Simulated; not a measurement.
A calculation on 1T (CdI2-type) ZrS2 returned lattice constant a 3.646 Å, lattice parameter c 5.817 Å, equilibrium volume per atom 22.33 Å³/atom.

For reference: lattice constant a 3.662 Å (measured, temperature not stated, no zero-point or thermal correction; as tabulated in Björkman (2014), arXiv:1406.2436); lattice parameter c 5.805 Å (measured, temperature not stated, zero-point anharmonic expansion removed (computed with revB86b-DF2); no thermal correction; as tabulated in Björkman (2014), arXiv:1406.2436).

Question: Which level of theory produced these numbers?
A. r²SCAN
B. rVV10
C. PBE0-D4
D. PBEsol

Answer: C, PBE0-D4

The others give: r²SCAN 3.691 Å, 6.097 Å, 23.99 Å³/atom; PBEsol 3.627 Å, 5.886 Å, 22.36 Å³/atom; rVV10 3.702 Å, 5.830 Å, 23.07 Å³/atom.

Unless a cell is named, each level is at its own relaxed cell (PBE0-D4 22.33, PBEsol 22.36, r²SCAN 23.98, rVV10 23.07 Å³/atom).

Caveats: for a layered or molecular solid the relaxed cell lies over 5 % above the published volume, where the minimum can be shallow (r²SCAN); the cell comes from a level without a dispersion term, which matters for the spacing of layers, chains or molecules (r²SCAN, PBEsol). The program's density-functional and Hartree–Fock values are scalar-relativistic unless marked +SOC, with PAW data made under PBE.
